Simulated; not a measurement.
# AlNH (quartet): one geometry, many settings at distance Al1–H3 = 2.534 Å, part 2 of 2

Gaussian basis; the settings change from run to run. Earlier steps stand in the parts before.

## 6. CCSD on ROHF/6-31G

File in.yaml:

```yaml
crystal:
  periodic: [false, false, false]
  atoms:
    - {symbol: Al, position_ang: [0.000000, -0.124047, 0.606754]}
    - {symbol: N, position_ang: [0.000000, 0.088141, -1.300414]}
    - {symbol: H, position_ang: [0.000000, 2.095786, 1.828841]}
basis:
  gaussian: {orbitals: 6-31G, fitting: {mean_field: def2-universal-jkfit}}
magnetization: {spin_polarized: false, initial_magnetization: 3}
correlation: {method: ccsd, electrons: all}
```

On the command line:

```console
$ dft run in.yaml --threads 1 --pin off --events-out ev --progress --plain --max-ram 2393MiB
```

Log, shortened:

```text
Functional definition: HF
  name "HF"
  cite "Fock, Z. Phys. 61, 126 (1930) doi:10.1007/BF01340294"
  parent pbe
[...]
223 factors; integrals over basis functions are off by at most 1.5e-1 eV
[...]
mean field -8074.71757115 eV, -296.7403974997 hartree, gradient 7.4e-7 eV, S^2 3.750000; 13 other end points of the search recorded, 0 dependent functions left out
[...]
determinant -8074.71757115 eV, -296.7403974997 hartree, with singles and doubles -8077.95787517 eV, -296.8594764761 hartree
determinant -8074.12038486 eV, -296.7184513082 hartree, with singles and doubles -8077.63621804 eV, -296.8476557944 hartree
determinant -8074.11145942 eV, -296.7181233044 hartree, with singles and doubles -8077.60782216 eV, -296.8466122652 hartree
determinant -8071.31304327 eV, -296.6152834077 hartree, with singles and doubles -8075.82187151 eV, -296.7809797892 hartree
determinant -8074.71757115 eV, -296.7403974997 hartree, with singles and doubles -8078.04901830 eV, -296.8628259242 hartree
determinant -8074.12038486 eV, -296.7184513082 hartree, with singles and doubles -8077.54612059 eV, -296.8443447743 hartree
determinant -8074.11145942 eV, -296.7181233044 hartree, with singles and doubles -8077.62117853 eV, -296.8471031026 hartree
reference -8074.71757115 eV, -296.7403974997 hartree; 12, 9 occupied and 12, 15 virtual orbitals, 223 factors
second order -2.32018433 eV of doubles, -0.08389499 eV of singles
cycle   1  -3.33144520 eV  change    1.9e-6 eV  update   4.4e-6
Total energy: -8078.04901635 eV, -296.8628258526 hartree
```

Run time: 1.5 s. Hardware: 1 thread of Intel Xeon 6975P-C, shared host.

From the report: correlation -3.3314 eV; T1 0.110; largest double amplitude 0.12.

## 7. CCSDT(Q)/B/6-31G

in.yaml, as its differences from that of step 6:

```diff
@@ -7,4 +7,6 @@
 basis:
-  gaussian: {orbitals: 6-31G, fitting: {mean_field: def2-universal-jkfit}}
+  gaussian: {orbitals: 6-31G}
 magnetization: {spin_polarized: false, initial_magnetization: 3}
-correlation: {method: ccsd, electrons: all}
+hamiltonian: {xc: {name: B3LYP}}
+correlation: {method: ccsdt_q_b, electrons: valence, diis_vectors: 1}
+scf: {lower_state_search: full}
```

The command is unchanged.

Log, shortened:

```text
Functional definition: B3LYP
  name "B3LYP"
  cite "Stephens, Devlin, Chabalowski & Frisch, J. Phys. Chem. 98, 11623 (1994) doi:10.1021/j100096a001"
  cite "Becke, Phys. Rev. A 38, 3098 (1988) doi:10.1103/PhysRevA.38.3098"
  cite "Lee, Yang & Parr, Phys. Rev. B 37, 785 (1988) doi:10.1103/PhysRevB.37.785"
  cite "Vosko, Wilk & Nusair, Can. J. Phys. 58, 1200 (1980) doi:10.1139/p80-159"
[...]
509 factors; integrals over basis functions are off by at most 1.1e-7 eV
[...]
mean field -8096.47200462 eV, -297.5398581841 hartree, gradient 6.3e-6 eV, S^2 3.750000; 12 other end points of the search recorded, 0 dependent functions left out
[...]
6 core orbitals not correlated: weight in the atoms' cores, before any rotation towards them, 1.000 or more for the frozen orbitals, at most 0.000 for the correlated occupied ones
reference -8073.99708638 eV, -296.7139201726 hartree; 6, 3 occupied and 12, 15 virtual orbitals, 509 factors
second order -2.77569910 eV of doubles, -0.51869893 eV of singles
cycle   1  -3.50035437 eV  change   -2.0e-1 eV  update   1.1e-1
[...]
cycle  37  -3.98061361 eV  change    1.7e-7 eV  update   5.0e-7
perturbative correction -0.01210574 eV, -0.0004448777 hartree
Total energy: -8077.98980573 eV, -296.8606499023 hartree
```

Run time: 10 s. Hardware: 1 thread of Intel Xeon 6975P-C, shared host.

From the report: correlation -3.9927 eV; T1 0.057; largest double amplitude 0.11. The orbitals are Kohn-Sham ones, so correlation energy and T1 don't compare with those on Hartree-Fock orbitals.

## 8. BCCD(T) on ROHF/6-31G

in.yaml, as its differences from that of step 7:

```diff
@@ -9,4 +9,4 @@
 magnetization: {spin_polarized: false, initial_magnetization: 3}
-hamiltonian: {xc: {name: B3LYP}}
-correlation: {method: ccsdt_q_b, electrons: valence, diis_vectors: 1}
-scf: {lower_state_search: full}
+correlation: {method: bccd_t, electrons: outside_noble_gas}
+scf: {lower_state_search: off}
+output: {forces: true}
```

Same command.

Log, shortened:

```text
Functional definition: HF
  name "HF"
  cite "Fock, Z. Phys. 61, 126 (1930) doi:10.1007/BF01340294"
  parent pbe
[...]
302 factors; integrals over basis functions are off by at most 1.7e-4 eV
[...]
mean field -8074.71792105 eV, -296.7404103582 hartree, gradient 3.3e-6 eV, S^2 3.750000; 0 other end points of the search recorded, 0 dependent functions left out
6 core orbitals not correlated: weight in the atoms' cores, before any rotation towards them, 1.000 or more for the frozen orbitals, at most 0.000 for the correlated occupied ones
reference -8074.71792105 eV, -296.7404103582 hartree; 6, 3 occupied and 12, 15 virtual orbitals, 302 factors
second order -2.19794306 eV of doubles, -0.08316190 eV of singles
cycle   1  -2.74623740 eV  change   -4.6e-1 eV  update   9.1e-2
[...]
cycle  32  -3.18809706 eV  change    7.7e-7 eV  update   2.2e-7
perturbative correction -0.09216271 eV, -0.0033869171 hartree
[...]
Total energy: -8077.99818082 eV, -296.8609576814 hartree
Atom 0 at     0.000000    -0.124047     0.606754 Å, force     0.000000     0.634950     1.891015 eV/Å
Atom 1 at     0.000000     0.088141    -1.300414 Å, force     0.000000     0.202624    -1.388547 eV/Å
Atom 2 at     0.000000     2.095786     1.828841 Å, force    -0.000000    -0.837574    -0.502467 eV/Å
Dipole moment:     0.000000    -0.377769     0.269123 e Å
Checks for a lower state left out: starts, cluster_reference, orbital_swaps, neighbouring_geometries, increment
```

Run time: 0.78 s. Hardware: 1 thread of Intel Xeon 6975P-C, shared host.

From the report: correlation -3.2803 eV; largest double amplitude 0.11.

## 9. MRCISD+Q(relaxed)(3,4)/6-31G

File in.yaml:

```yaml
crystal:
  periodic: [false, false, false]
  atoms:
    - {symbol: Al, position_ang: [0.000000, -0.124047, 0.606754]}
    - {symbol: N, position_ang: [0.000000, 0.088141, -1.300414]}
    - {symbol: H, position_ang: [0.000000, 2.095786, 1.828841]}
basis:
  gaussian: {orbitals: 6-31G, fitting: {mean_field: def2-universal-jkfit}}
magnetization: {spin_polarized: false, initial_magnetization: 3}
correlation: {method: fic_mrcisd_q_relaxed, electrons: outside_noble_gas, active_space: {window: {electrons: 3, orbitals: 4}}}
```

Same command.

Log, shortened:

```text
Functional definition: HF
  name "HF"
  cite "Fock, Z. Phys. 61, 126 (1930) doi:10.1007/BF01340294"
  parent pbe
[...]
223 factors; integrals over basis functions are off by at most 1.5e-1 eV
[...]
mean field -8074.71757115 eV, -296.7403974997 hartree, gradient 7.4e-7 eV, S^2 3.750000; 11 other end points of the search recorded, 0 dependent functions left out
reference -8074.71757115 eV, -296.7403974997 hartree; 12, 9 occupied and 12, 15 virtual orbitals, 223 factors
state -8074.71757115 eV, -296.7403974997 hartree
contracted CI cycle   1: correlation 0.00000000 eV, 0.0000000000 hartree, residual 1.20e1 eV
contracted CI cycle   2: correlation -2.61642527 eV, -0.0961518552 hartree, residual 2.30e0 eV
contracted CI cycle   3: correlation -2.79443484 eV, -0.1026935863 hartree, residual 1.11e0 eV
contracted CI cycle   4: correlation -2.83413559 eV, -0.1041525620 hartree, residual 4.65e-1 eV
[...]
contracted CI cycle   6: correlation -2.84893319 eV, -0.1046963636 hartree, residual 1.91e-1 eV
contracted CI cycle   7: correlation -2.85045910 eV, -0.1047524397 hartree, residual 1.02e-1 eV
contracted CI cycle   8: correlation -2.85089350 eV, -0.1047684037 hartree, residual 6.90e-2 eV
contracted CI cycle   9: correlation -2.85115355 eV, -0.1047779604 hartree, residual 5.43e-2 eV
contracted CI cycle  10: correlation -2.85125721 eV, -0.1047817697 hartree, residual 3.11e-2 eV
contracted CI cycle  11: correlation -2.85128397 eV, -0.1047827534 hartree, residual 1.28e-2 eV
contracted CI cycle  12: correlation -2.85128895 eV, -0.1047829361 hartree, residual 4.96e-3 eV
contracted CI cycle  13: correlation -2.85128966 eV, -0.1047829624 hartree, residual 1.82e-3 eV
contracted CI cycle  14: correlation -2.85128977 eV, -0.1047829664 hartree, residual 7.75e-4 eV
state -8074.71757115 eV, -296.7403974997 hartree; corrected -8077.92576199 eV, -296.8582963384 hartree
WARN: 1 active orbitals are nearly empty or full. The corrections depend on them more than the energy does, and are more stable in an active space without them
Total energy: -8077.92576199 eV, -296.8582963384 hartree
```

It took 0.84 s on 1 thread of Intel Xeon 6975P-C, shared host.

From the report: 2 determinants; active occupations 1.00, 1.00, 1.00, 0.00. 

## 10. CCSD(T)/6-31G

File in.yaml:

```yaml
crystal:
  periodic: [false, false, false]
  atoms:
    - {symbol: Al, position_ang: [0.000000, -0.124047, 0.606754]}
    - {symbol: N, position_ang: [0.000000, 0.088141, -1.300414]}
    - {symbol: H, position_ang: [0.000000, 2.095786, 1.828841]}
basis:
  gaussian: {orbitals: 6-31G}
magnetization: {spin_polarized: true, initial_magnetization: 3}
hamiltonian: {xc: {name: PBE}}
correlation: {method: ccsd_t, electrons: outside_noble_gas, diis_vectors: 2}
```

Launched as before.

Log, shortened:

```text
Functional definition: PBE
  name "PBE"
  cite "Perdew, Burke & Ernzerhof, Phys. Rev. Lett. 77, 3865 (1996) doi:10.1103/PhysRevLett.77.3865"
  parent pbe
[...]
302 factors; integrals over basis functions are off by at most 1.7e-4 eV
[...]
mean field -8090.49991568 eV, -297.3203879635 hartree, gradient 5.6e-6 eV, S^2 3.788339; 8 other end points of the search recorded, 0 dependent functions left out
6 core orbitals not correlated: weight in the atoms' cores, before any rotation towards them, 1.000 or more for the frozen orbitals, at most 0.000 for the correlated occupied ones
reference -8074.03584835 eV, -296.7153446487 hartree; 6, 3 occupied and 12, 15 virtual orbitals, 302 factors
second order -2.91949378 eV of doubles, -0.52855978 eV of singles
cycle   1  -3.39746039 eV  change    5.7e-2 eV  update   9.9e-2
[...]
cycle  30  -3.77378652 eV  change   -4.9e-6 eV  update   5.5e-6
perturbative correction -0.11591750 eV, -0.0042598897 hartree
Total energy: -8077.92555237 eV, -296.8582886351 hartree
```

Wall time 1.4 s (1 thread of Intel Xeon 6975P-C, shared host).

From the report: ⟨S²⟩ of the determinant 3.788 (pure quartet: 3.75); correlation -3.8897 eV; T1 0.049; largest double amplitude 0.10. The orbitals are Kohn-Sham ones, so correlation energy and T1 don't compare with those on Hartree-Fock orbitals.

## 11. All runs side by side

Where basis and cores are those of an earlier FCI/6-31G run (-8078.0392 eV), and the state is the same kind, the miss against it is given. † marks a result that the program doubts.

| level | correlated | functions | energy (eV) | from FCI (meV) | time |
| --- | --- | --- | --- | --- | --- |
| CCSDT(Q)/B on UHF/6-31G | all | 24 | -8078.1564 |  | 21 s |
| MP2 on UHF/def2-SVP | outside noble gas | 37 | -8076.3361 |  | 0.45 s |
| CCSDT(Q)/B on ROHF/6-31G | valence | 24 | -8078.0424 | -3.2 | 12 s |
| MRCISD+Q(5,7)/6-31G † | outside noble gas | 24 | -8077.9639 | 75.3 | 1.9 s |
| CCSD on ROHF/6-31G | all | 24 | -8078.0490 |  | 1.5 s |
| CCSDT(Q)/B/6-31G (on B3LYP orbitals) | valence | 24 | -8077.9898 | 49.4 | 10 s |
| BCCD(T) on ROHF/6-31G | outside noble gas | 24 | -8077.9982 | 41.1 | 0.78 s |
| MRCISD+Q(relaxed)(3,4)/6-31G † | outside noble gas | 24 | -8077.9258 | 113.5 | 0.84 s |
| CCSD(T)/6-31G (on PBE orbitals) | outside noble gas | 24 | -8077.9256 | 113.7 | 1.4 s |

## 12. Results

The summary covers parts 1 to 2.

| quantity | value |
| --- | --- |
| runs | 9 |
| quickest | MP2 on UHF/def2-SVP, 0.45 s |
| slowest | CCSDT(Q)/B on UHF/6-31G, 21 s |

Total energies in different bases, with other cores or another treatment of relativity can't be set against each other. CCSDT(Q)/B on UHF/6-31G took 46 times as long as MP2 on UHF/def2-SVP; the jobs differ in more than the method. Among the correlated runs with a miss given, it spans -3 to +114 meV. Cores frozen from Kohn-Sham orbitals shift the total energy.
